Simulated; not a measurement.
Property card for PtS₂

PtS$_{2}$:
```
CELL_PARAMETERS angstrom
      3.55080     0.00000     0.00000
     -1.77540     3.07508     0.00000
      0.00000     0.00000     5.20270
ATOMIC_POSITIONS crystal
  Pt 0.00000 0.00000 0.00000
  S  0.33333 0.66667 0.23558
  S  0.66667 0.33333 0.76442
```

Space group P-3m1 (No. 164), CdI2 type; conventional cell a = 3.551 Å, b = 3.551 Å, c = 5.203 Å, α = 90.00°, β = 90.00°, γ = 120.00°.

Method: plane-wave PAW r²SCAN+D4. The cell and atoms are relaxed at this level. Other levels are named where they apply.

**Cell and energy**

* **Volume per atom**: 18.94 Å³
* **Density**: 7.58 g/cm³
* **Formation energy from the elements (no fitted shifts)**: -455 meV/atom

**Electronic structure**

* **Band gap**: 0.87 eV (indirect)
* **Valence-band maximum**: off the standard path, at k = (-0.167, 0.167, -0.180) in fractions of the reciprocal vectors
* **Conduction-band minimum**: off the standard path, at k = (0.000, 0.279, 0.305) in fractions of the reciprocal vectors
* **Smallest direct gap on the standard path**: 1.13 eV
* **Electron effective mass**: 0.21, 0.34, 0.53 mₑ (principal values)
* **Electron effective mass with spin–orbit coupling**: 0.23, 0.37, 0.56 mₑ (principal values)
* **Hole effective mass**: 0.35, 0.57, 1.7 mₑ (principal values)
* **Hole effective mass with spin–orbit coupling**: 0.36, 0.60, 1.7 mₑ (principal values)
* **HSE06 gap on the r²SCAN+D4 cell**: 1.35 eV
* **Gap with spin–orbit coupling**: 0.92 eV
* **Z2 indices of the occupied bands with spin–orbit coupling**: 0;(000)

**Mechanics**

* **Bulk modulus (Birch–Murnaghan fit)**: 22.3 GPa
* **Pressure derivative B′**: 9.8
* **Elastic constants (relaxed ions, GPa)**: C11 = 206, C12 = 61.4, C13 = 23.9, C14 = -12.7, C33 = 21.9, C44 = 20.8
* **Mechanical stability**: stable (all eigenvalues of C positive)
* **Hill bulk and shear moduli**: 47.2 and 33.0 GPa
* **Young's modulus**: 80.4 GPa
* **Poisson's ratio**: 0.22
* **Debye temperature from the elastic constants**: 258 K

**Dielectric response**

- Electronic dielectric constant ε∞ (DFPT): 16.6 (xx = yy), 8.99 (zz)
- Static dielectric constant ε0 (ions relaxed, cell fixed): 18.4 (xx = yy), 8.99 (zz)
- Born charges (a third of the trace): Pt +2.03, S -1.02 e

**Phonons**

- Highest zone-centre frequency (without LO–TO term): 344 cm⁻¹
- Zone-centre stability: no imaginary mode at Γ
- Dynamical stability on the path: stable (no imaginary branch)
- Zero-point energy: 47.1 meV/atom
- Vibrational entropy at 300 K: 25.3 J/(K·mol of atoms)

**Charges**

- Bader charges: Pt +0.53, S -0.27 e

Measured values beside these (the calculation is for a static lattice, so differences also hold thermal and zero-point effects unless the basis says static lattice):

| quantity | measured | r²SCAN+D4 | basis and source |
|---|---|---|---|
| gap (eV) | 0.70 | 0.87 (0.92 with spin–orbit coupling); HSE06 1.35 | bulk, cited; temperature not stated; as given in Two-dimensional noble-metal chalcogenides and phosphochalcogenides, Angew. Chem. Int. Ed. (2020), anie201914886, PMC7463173 |
| a (Å) | 3.542 | 3.551 | temperature not stated; as given in Torbjörn Björkman, The Journal of Chemical Physics (2014), arXiv:1406.2436 |
| c (Å) | 5.036 | 5.203 | temperature not stated; as given in Torbjörn Björkman, The Journal of Chemical Physics (2014), arXiv:1406.2436 |
| ΔH_f (eV/atom) | -0.38 | -0.46 | room temperature; 298 K; as given in Yubo Zhang, Daniil A. Kitchaev, Julia Yang et al., npj Computational Materials (2018), doi:10.1038/s41524-018-0065-z |

Symmetry was held in the r²SCAN+D4 relaxation. No spin polarisation was allowed. The references are the lowest solids computed at this level, not always the standard phases. Scalar-relativistic: spin–orbit coupling is off unless named, which matters more the heavier the elements.

Potentials: the later of the program's two PAW sets.
